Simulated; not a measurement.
**CH2N (doublet): correlated methods under varied settings at a displaced geometry (v1)**

Aim: run CH2N (doublet) at one geometry under a spread of methods and options, and see what each costs and gives.

Method: the settings change from run to run; program: unnamed code, Gaussian basis.

18 further runs of the same task are left out: 8 that didn't finish, 10 set aside as unsound or not needed. Runs told in other sessions of the task aren't counted.

### Step 1. The system

The geometry is a PBE0/def2-TZVP stationary point (not a proven minimum) with its atoms shifted at random (size 0.040 Å).

4 atoms, charge 0, spin multiplicity 2.

Atoms are counted from 1 here; the program's logs count them from 0.

Bond lengths: N1–C2 1.248 Å, C2–H3 1.073 Å, C2–H4 1.104 Å. Angles: N1–C2–H3 125.7°, N1–C2–H4 121.3°, H3–C2–H4 113.0°.

### Step 2. CCSD on ROHF/cc-pVDZ

Input file in.yaml:

```yaml
crystal:
  periodic: [false, false, false]
  atoms:
    - {symbol: N, position_ang: [0.000663, 0.006071, 0.667613]}
    - {symbol: C, position_ang: [-0.000170, -0.010072, -0.580344]}
    - {symbol: H, position_ang: [0.047794, -0.888112, -1.195886]}
    - {symbol: H, position_ang: [-0.054983, 0.923773, -1.166084]}
basis:
  gaussian: {orbitals: cc-pVDZ}
magnetization: {spin_polarized: false, initial_magnetization: 1}
correlation: {method: ccsd, electrons: outside_noble_gas}
```

Launch:

```console
> dft run in.yaml --threads 1 --pin off --events-out ev --progress --plain --max-ram 2393MiB
```

The log of the run, cut to the lines that bear on the results:

```text
Functional definition: HF
  name "HF"
  cite "Fock, Z. Phys. 61, 126 (1930) doi:10.1007/BF01340294"
  parent pbe
[...]
353 factors; integrals over basis functions are off by at most 1.1e-3 eV
[...]
mean field -2542.33889360 eV, -93.4292310807 hartree, gradient 1.2e-6 eV, S^2 0.750000; 0 other end points of the search recorded, 0 dependent functions left out
[...]
2 core orbitals not correlated: weight in the atoms' cores, before any rotation towards them, 1.000 or more for the frozen orbitals, at most 0.000 for the correlated occupied ones
reference -2542.33889360 eV, -93.4292310807 hartree; 6, 5 occupied and 30, 31 virtual orbitals, 353 factors
second order -7.14780522 eV of doubles, -0.08838075 eV of singles
cycle   1  -7.64074337 eV  change   -4.0e-1 eV  update   7.3e-2
[...]
cycle  11  -7.99246375 eV  change   -2.9e-6 eV  update   1.1e-5
Total energy: -2550.33135735 eV, -93.7229487059 hartree
```

It took 0.54 s on 1 thread of Arm Neoverse V2, shared host.

From the report: correlation -7.9925 eV; T1 0.025; largest double amplitude 0.13.

### Step 3. MP2 on UHF/cc-pVDZ

Edit in.yaml of step 2 so:

```diff
@@ -9,3 +9,4 @@
   gaussian: {orbitals: cc-pVDZ}
-magnetization: {spin_polarized: false, initial_magnetization: 1}
-correlation: {method: ccsd, electrons: outside_noble_gas}
+magnetization: {spin_polarized: true, initial_magnetization: 1}
+correlation: {method: mp2, electrons: all}
+output: {forces: true}
```

Launched as before.

The log of the run, cut to the lines that bear on the results:

```text
Functional definition: HF
  name "HF"
  cite "Fock, Z. Phys. 61, 126 (1930) doi:10.1007/BF01340294"
  parent pbe
[...]
353 factors; integrals over basis functions are off by at most 1.1e-3 eV
[...]
mean field -2542.62114788 eV, -93.4396037339 hartree, gradient 1.0e-6 eV, S^2 0.958861; 0 other end points of the search recorded, 0 dependent functions left out
reference -2542.62114788 eV, -93.4396037339 hartree; 8, 7 occupied and 30, 31 virtual orbitals, 353 factors
second order -6.80180283 eV of doubles, -0.00000000 eV of singles
[...]
Total energy: -2549.42295071 eV, -93.6895653776 hartree
Atom 0 at     0.000663     0.006071     0.667613 Å, force     0.010164    -0.177091    -2.226757 eV/Å
Atom 1 at    -0.000170    -0.010072    -0.580344 Å, force    -0.071167     1.139690     2.345105 eV/Å
Atom 2 at     0.047794    -0.888112    -1.195886 Å, force     0.070312    -1.195613    -0.289714 eV/Å
Atom 3 at    -0.054983     0.923773    -1.166084 Å, force    -0.009309     0.233014     0.171365 eV/Å
Dipole moment:    -0.000583    -0.008127    -0.528454 e Å
```

It took 0.3 s on 1 thread of Arm Neoverse V2, shared host.

From the report: ⟨S²⟩ of the determinant 0.959 (pure doublet: 0.75).

### Step 4. CISDTQ/STO-3G

Edit in.yaml of step 3 so:

```diff
@@ -8,5 +8,4 @@
 basis:
-  gaussian: {orbitals: cc-pVDZ}
-magnetization: {spin_polarized: true, initial_magnetization: 1}
-correlation: {method: mp2, electrons: all}
-output: {forces: true}
+  gaussian: {orbitals: STO-3G, fitting: {mean_field: def2-universal-jkfit}}
+magnetization: {spin_polarized: false, initial_magnetization: 1}
+correlation: {active_space: {ras: {orbitals: [5, 1, 4], electrons: 11, max_holes: 4, max_particles: 4}, fixed_orbitals: true}}
```

Same command.

The log of the run:

```text
Functional definition: HF
  name "HF"
  cite "Fock, Z. Phys. 61, 126 (1930) doi:10.1007/BF01340294"
  parent pbe
  exchange = exact_x
  correlation = 0
188 factors; integrals over basis functions are off by at most 4.4e-3 eV
mean field evaluation 1: about -2507.5730 eV, gradient 2.3e1 eV
mean field evaluation 2: about -2508.9267 eV, gradient 1.7e1 eV
mean field evaluation 4: about -2509.7452 eV, gradient 4.9e-1 eV
mean field -2509.74712305 eV, -92.2315056045 hartree, gradient 1.6e-6 eV, S^2 0.750000; 0 other end points of the search recorded, 0 dependent functions left out
reference -2509.74712305 eV, -92.2315056045 hartree; 8, 7 occupied and 4, 5 virtual orbitals, 188 factors
state -2513.45965561 eV, -92.3679386596 hartree
Total energy: -2513.45965561 eV, -92.3679386596 hartree
```

Run time: 0.27 s. Hardware: 1 thread of Arm Neoverse V2, shared host.

From the report: 22,640 determinants.

### Step 5. CCSD on ROHF/cc-pVDZ

Input file in.yaml:

```yaml
crystal:
  periodic: [false, false, false]
  atoms:
    - {symbol: N, position_ang: [0.000663, 0.006071, 0.667613]}
    - {symbol: C, position_ang: [-0.000170, -0.010072, -0.580344]}
    - {symbol: H, position_ang: [0.047794, -0.888112, -1.195886]}
    - {symbol: H, position_ang: [-0.054983, 0.923773, -1.166084]}
basis:
  gaussian: {orbitals: cc-pVDZ}
magnetization: {spin_polarized: false, initial_magnetization: 1}
correlation: {method: ccsd, electrons: outside_noble_gas}
scf: {omitted_lower_state_checks: [cluster_reference]}
```

Same command.

The log of the run, cut to the lines that bear on the results:

```text
Functional definition: HF
  name "HF"
  cite "Fock, Z. Phys. 61, 126 (1930) doi:10.1007/BF01340294"
  parent pbe
[...]
353 factors; integrals over basis functions are off by at most 1.1e-3 eV
[...]
mean field -2542.33889360 eV, -93.4292310807 hartree, gradient 1.2e-6 eV, S^2 0.750000; 0 other end points of the search recorded, 0 dependent functions left out
2 core orbitals not correlated: weight in the atoms' cores, before any rotation towards them, 1.000 or more for the frozen orbitals, at most 0.000 for the correlated occupied ones
reference -2542.33889360 eV, -93.4292310807 hartree; 6, 5 occupied and 30, 31 virtual orbitals, 353 factors
second order -7.14780522 eV of doubles, -0.08838075 eV of singles
cycle   1  -7.64074337 eV  change   -4.0e-1 eV  update   7.3e-2
[...]
cycle  11  -7.99246375 eV  change   -2.9e-6 eV  update   1.1e-5
Total energy: -2550.33135735 eV, -93.7229487059 hartree
Checks for a lower state left out: cluster_reference
```

Run time: 0.45 s. Hardware: 1 thread of Arm Neoverse V2, shared host.

From the report: correlation -7.9925 eV; T1 0.025; largest double amplitude 0.13.

### Step 6. CCSD/cc-pVDZ

Edit in.yaml of step 5 so:

```diff
@@ -10,3 +10,4 @@
 magnetization: {spin_polarized: false, initial_magnetization: 1}
-correlation: {method: ccsd, electrons: outside_noble_gas}
-scf: {omitted_lower_state_checks: [cluster_reference]}
+hamiltonian: {xc: {name: PBE0}}
+correlation: {method: ccsd, electrons: outside_noble_gas, diis_vectors: 4}
+output: {forces: true}
```

Launched as before.

The log of the run, cut to the lines that bear on the results:

```text
Functional definition: PBE0
  name "PBE0"
  cite "Adamo & Barone, J. Chem. Phys. 110, 6158 (1999) doi:10.1063/1.478522"
  cite "Perdew, Burke & Ernzerhof, Phys. Rev. Lett. 77, 3865 (1996) doi:10.1103/PhysRevLett.77.3865"
  parent pbe
[...]
353 factors; integrals over basis functions are off by at most 1.1e-3 eV
[...]
mean field -2554.31444363 eV, -93.8693244270 hartree, gradient 4.9e-6 eV, S^2 0.750000; 0 other end points of the search recorded, 0 dependent functions left out
[...]
2 core orbitals not correlated: weight in the atoms' cores, before any rotation towards them, 1.000 or more for the frozen orbitals, at most 0.000 for the correlated occupied ones
reference -2542.06428344 eV, -93.4191393434 hartree; 6, 5 occupied and 30, 31 virtual orbitals, 353 factors
second order -7.54554893 eV of doubles, -0.27398534 eV of singles
cycle   1  -7.88054265 eV  change   -6.3e-2 eV  update   7.3e-2
[...]
cycle  15  -8.21639993 eV  change    9.6e-8 eV  update   1.4e-6
[...]
Total energy: -2550.28068337 eV, -93.7210864717 hartree
Atom 0 at     0.000663     0.006071     0.667613 Å, force     0.011637    -0.138766     0.980740 eV/Å
Atom 1 at    -0.000170    -0.010072    -0.580344 Å, force    -0.068301     1.069806    -0.604569 eV/Å
Atom 2 at     0.047794    -0.888112    -1.195886 Å, force     0.073503    -1.274543    -0.411511 eV/Å
Atom 3 at    -0.054983     0.923773    -1.166084 Å, force    -0.016840     0.343503     0.035340 eV/Å
Dipole moment:    -0.000463    -0.008641    -0.473429 e Å
```

Run time: 2.6 s. Hardware: 1 thread of Arm Neoverse V2, shared host.

From the report: correlation -8.2164 eV; T1 0.017; largest double amplitude 0.13. The orbitals are Kohn-Sham ones, so correlation energy and T1 don't compare with those on Hartree-Fock orbitals.

### Step 7. NEVPT2(3,2)/6-31G*

Edit in.yaml of step 6 so:

```diff
@@ -8,6 +8,5 @@
 basis:
-  gaussian: {orbitals: cc-pVDZ}
+  gaussian: {orbitals: "6-31G*", fitting: {mean_field: def2-universal-jkfit}}
 magnetization: {spin_polarized: false, initial_magnetization: 1}
-hamiltonian: {xc: {name: PBE0}}
-correlation: {method: ccsd, electrons: outside_noble_gas, diis_vectors: 4}
-output: {forces: true}
+correlation: {method: sc_nevpt2, electrons: outside_noble_gas, active_space: {window: {electrons: 3, orbitals: 2}}}
+scf: {lower_state_search: off}
```

Same command.

The log of the run, cut to the lines that bear on the results:

```text
Functional definition: HF
  name "HF"
  cite "Fock, Z. Phys. 61, 126 (1930) doi:10.1007/BF01340294"
  parent pbe
[...]
188 factors; integrals over basis functions are off by at most 6.2e-2 eV
[...]
mean field -2542.09896779 eV, -93.4204139698 hartree, gradient 1.4e-6 eV, S^2 0.750000; 0 other end points of the search recorded, 0 dependent functions left out
reference -2542.09896779 eV, -93.4204139698 hartree; 8, 7 occupied and 26, 27 virtual orbitals, 188 factors
state -2542.09896779 eV, -93.4204139698 hartree
state -2542.09896779 eV, -93.4204139698 hartree; corrected -2548.99633702 eV, -93.6738876137 hartree
WARN: 1 active orbitals are nearly empty or full. The corrections depend on them more than the energy does, and are more stable in an active space without them
Total energy: -2548.99633702 eV, -93.6738876137 hartree
Checks for a lower state left out: stability, starts, cluster_reference, orbital_swaps, neighbouring_geometries, increment
```

It took 0.09 s on 1 thread of Arm Neoverse V2, shared host.

From the report: 2 determinants; active occupations 2.00, 1.00. The report marks this result as in doubt.

### Step 8. CASSCF(3,3)/6-31G

Input file in.yaml:

```yaml
crystal:
  periodic: [false, false, false]
  atoms:
    - {symbol: N, position_ang: [0.000663, 0.006071, 0.667613]}
    - {symbol: C, position_ang: [-0.000170, -0.010072, -0.580344]}
    - {symbol: H, position_ang: [0.047794, -0.888112, -1.195886]}
    - {symbol: H, position_ang: [-0.054983, 0.923773, -1.166084]}
basis:
  gaussian: {orbitals: 6-31G}
magnetization: {spin_polarized: false, initial_magnetization: 1}
correlation: {active_space: {window: {electrons: 3, orbitals: 3}}}
scf: {lower_state_search: off}
output: {forces: true}
```

The command is unchanged.

The log of the run, cut to the lines that bear on the results:

```text
Functional definition: HF
  name "HF"
  cite "Fock, Z. Phys. 61, 126 (1930) doi:10.1007/BF01340294"
  parent pbe
[...]
323 factors; integrals over basis functions are off by at most 2.7e-4 eV
[...]
mean field -2540.98767355 eV, -93.3795746596 hartree, gradient 2.5e-6 eV, S^2 0.750000; 0 other end points of the search recorded, 0 dependent functions left out
reference -2540.98767355 eV, -93.3795746596 hartree; 8, 7 occupied and 14, 15 virtual orbitals, 323 factors
state -2542.03761065 eV, -93.4181591364 hartree
[...]
Total energy: -2542.03761065 eV, -93.4181591364 hartree
Atom 0 at     0.000663     0.006071     0.667613 Å, force     0.014586    -0.167165     2.037795 eV/Å
Atom 1 at    -0.000170    -0.010072    -0.580344 Å, force    -0.076581     1.120493    -3.086066 eV/Å
Atom 2 at     0.047794    -0.888112    -1.195886 Å, force     0.024425    -0.372088     0.359262 eV/Å
Atom 3 at    -0.054983     0.923773    -1.166084 Å, force     0.037570    -0.581240     0.689009 eV/Å
Dipole moment:    -0.000530    -0.010162    -0.529932 e Å
Checks for a lower state left out: stability, starts, cluster_reference, orbital_swaps, neighbouring_geometries, increment
```

Run time: 0.15 s. Hardware: 1 thread of Arm Neoverse V2, shared host.

From the report: 9 determinants; active occupations 1.89, 1.00, 0.11.

### Step 9. CCSD(T) on UHF/cc-pVDZ

Input file in.yaml:

```yaml
crystal:
  periodic: [false, false, false]
  atoms:
    - {symbol: N, position_ang: [0.000663, 0.006071, 0.667613]}
    - {symbol: C, position_ang: [-0.000170, -0.010072, -0.580344]}
    - {symbol: H, position_ang: [0.047794, -0.888112, -1.195886]}
    - {symbol: H, position_ang: [-0.054983, 0.923773, -1.166084]}
basis:
  gaussian: {orbitals: cc-pVDZ}
magnetization: {spin_polarized: true, initial_magnetization: 1}
correlation: {method: ccsd_t, electrons: outside_noble_gas, diis_vectors: 12}
scf: {lower_state_search: full}
output: {forces: true}
```

The command is unchanged.

The log of the run, cut to the lines that bear on the results:

```text
Functional definition: HF
  name "HF"
  cite "Fock, Z. Phys. 61, 126 (1930) doi:10.1007/BF01340294"
  parent pbe
[...]
353 factors; integrals over basis functions are off by at most 1.1e-3 eV
[...]
mean field -2542.62114788 eV, -93.4396037339 hartree, gradient 1.0e-6 eV, S^2 0.958861; 3 other end points of the search recorded, 0 dependent functions left out
2 core orbitals not correlated: weight in the atoms' cores, before any rotation towards them, 1.000 or more for the frozen orbitals, at most 0.000 for the correlated occupied ones
reference -2542.62114788 eV, -93.4396037339 hartree; 6, 5 occupied and 30, 31 virtual orbitals, 353 factors
second order -6.67787315 eV of doubles, -0.00000000 eV of singles
cycle   1  -7.18165581 eV  change   -5.0e-1 eV  update   8.2e-2
[...]
cycle  14  -7.71081325 eV  change    5.5e-7 eV  update   8.7e-7
perturbative correction -0.24997743 eV, -0.0091865011 hartree
[...]
Total energy: -2550.58193856 eV, -93.7321573954 hartree
Atom 0 at     0.000663     0.006071     0.667613 Å, force     0.011472    -0.131168     1.200749 eV/Å
Atom 1 at    -0.000170    -0.010072    -0.580344 Å, force    -0.066917     1.049482    -0.691541 eV/Å
Atom 2 at     0.047794    -0.888112    -1.195886 Å, force     0.075879    -1.320808    -0.479998 eV/Å
Atom 3 at    -0.054983     0.923773    -1.166084 Å, force    -0.020434     0.402494    -0.029210 eV/Å
Dipole moment:    -0.000467    -0.008501    -0.470149 e Å
```

Wall time 2.2 s (1 thread of Arm Neoverse V2, shared host).

From the report: ⟨S²⟩ of the determinant 0.959 (pure doublet: 0.75); correlation -7.9608 eV; T1 0.046; largest double amplitude 0.14.

### Step 10. BCCD/cc-pVDZ

Edit in.yaml of step 9 so:

```diff
@@ -10,4 +10,4 @@
 magnetization: {spin_polarized: true, initial_magnetization: 1}
-correlation: {method: ccsd_t, electrons: outside_noble_gas, diis_vectors: 12}
-scf: {lower_state_search: full}
-output: {forces: true}
+hamiltonian: {xc: {name: PBE}}
+correlation: {method: bccd, electrons: outside_noble_gas}
+accuracy: high
```

Same command.

The log of the run, cut to the lines that bear on the results:

```text
Functional definition: PBE
  name "PBE"
  cite "Perdew, Burke & Ernzerhof, Phys. Rev. Lett. 77, 3865 (1996) doi:10.1103/PhysRevLett.77.3865"
  parent pbe
[...]
815 factors; integrals over basis functions are off by at most 3.5e-9 eV
[...]
mean field -2554.19064962 eV, -93.8647750808 hartree, gradient 3.2e-8 eV, S^2 0.756983; 0 other end points of the search recorded, 0 dependent functions left out
2 core orbitals not correlated: weight in the atoms' cores, before any rotation towards them, 1.000 or more for the frozen orbitals, at most 0.000 for the correlated occupied ones
reference -2541.97569104 eV, -93.4158836325 hartree; 6, 5 occupied and 30, 31 virtual orbitals, 815 factors
second order -7.65036455 eV of doubles, -0.34885203 eV of singles
cycle   1  -7.97875919 eV  change    1.6e-2 eV  update   7.3e-2
[...]
cycle  25  -8.29461718 eV  change   9.9e-10 eV  update   1.2e-9
Total energy: -2550.27030822 eV, -93.7207051916 hartree
```

Run time: 3.3 s. Hardware: 1 thread of Arm Neoverse V2, shared host.

From the report: ⟨S²⟩ of the determinant 0.757 (pure doublet: 0.75); correlation -8.2946 eV; largest double amplitude 0.13.

### Step 11. The runs in one table

Where basis and cores are those of an earlier UCCSDT(Q)/cc-pVDZ run (-2550.6367 eV), and the records show the same count of frozen orbitals and kind of state, the miss against it is given; a blank cell means that this couldn't be shown. † marks a result that the program doubts.

```
                          level         correlated  functions  energy (eV)  from UCCSDT(Q) (meV)    time
           CCSD on ROHF/cc-pVDZ  outside noble gas         38   -2550.3314                 305.3  0.54 s
             MP2 on UHF/cc-pVDZ                all         38   -2549.4230                         0.3 s
                  CISDTQ/STO-3G  outside noble gas         12   -2513.4597                        0.27 s
           CCSD on ROHF/cc-pVDZ  outside noble gas         38   -2550.3314                 305.3  0.45 s
CCSD/cc-pVDZ (on PBE0 orbitals)  outside noble gas         38   -2550.2807                 356.0   2.6 s
           NEVPT2(3,2)/6-31G* †  outside noble gas         34   -2548.9963                        0.09 s
              CASSCF(3,3)/6-31G                            22   -2542.0376                        0.15 s
         CCSD(T) on UHF/cc-pVDZ  outside noble gas         38   -2550.5819                  54.7   2.2 s
 BCCD/cc-pVDZ (on PBE orbitals)  outside noble gas         38   -2550.2703                 366.4   3.3 s
```

### Step 12. What came out

| quantity | value |
| --- | --- |
| runs | 9 |
| quickest | NEVPT2(3,2)/6-31G* †, 0.09 s |
| slowest | BCCD/cc-pVDZ (on PBE orbitals), 3.3 s |

In words: Total energies in different bases, with other cores or another treatment of relativity can't be set against each other. BCCD/cc-pVDZ (on PBE orbitals) took 37 times as long as NEVPT2(3,2)/6-31G* †; the jobs differ in more than the method. Among the correlated runs with a miss given, it spans +55 to +366 meV. Cores frozen from Kohn-Sham orbitals shift the total energy.
